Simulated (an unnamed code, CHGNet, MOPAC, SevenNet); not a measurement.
## How well does each level of theory give the elastic constant C44 of zinc-blende InAs?

Reference value: 39.6 GPa (measured, temperature not stated, not corrected to a static lattice; as tabulated in Oses et al. (2018), arXiv:1811.08464).

### Question
What do PM7 semi-empirical Hartree-Fock (MOPAC), CHGNet 0.3.0, CHGNet-r²SCAN, SevenNet-l3i5, LDA, PBE, PBEsol, r²SCAN, r²SCANh give, and how far is each from the reference?

### Answer

```csv
level (code),value (GPa),cell (Å³/atom),difference (%)
PM7 semi-empirical Hartree-Fock (MOPAC),35.4,27.83,-10.6
CHGNet 0.3.0,9.41,29.60,-76
CHGNet-r²SCAN,6.86,28.53,-83
SevenNet-l3i5,25.6,29.67,-35
LDA (unnamed code),38.0,27.35,-4.0
PBE (unnamed code),33.5,29.59,-15.4
PBEsol (unnamed code),35.7,28.20,-9.8
r²SCAN (unnamed code),38.5,28.49,-2.8
r²SCANh (unnamed code),40.4,28.24,+2.0
```

The reference's temperature isn't stated, so close values are not ranked against it. Off by more than 25 %, or 35 % on the side where a correction would as a rule narrow the miss (bounds picked here): CHGNet-r²SCAN (-83 %), CHGNet 0.3.0 (-76 %), SevenNet-l3i5 (-35 %).

The measured value isn't corrected to a static lattice, so vibrations enter the comparison. A static lattice is as a rule stiffer than a warm one, by over a tenth in soft solids.  PM7 semi-empirical Hartree-Fock (MOPAC): the method was fitted mainly to molecules. PM7 semi-empirical Hartree-Fock (MOPAC): the run uses a supercell at the zone centre in place of a k mesh. LDA, PBE, PBEsol: the solid has no gap at this level, which affects its response. Each level is taken at its own relaxed cell. Cutoffs and k meshes differ between the levels. The unnamed code's density-functional and Hartree–Fock values are scalar-relativistic unless marked +SOC, with PAW data made under PBE.

Machine-learned potentials (CHGNet 0.3.0, CHGNet-r²SCAN, SevenNet-l3i5) are trained on DFT data: a solid inside that data is no test of them.

Differences are worked out from the printed values.

The unnamed code is an electronic-structure program.
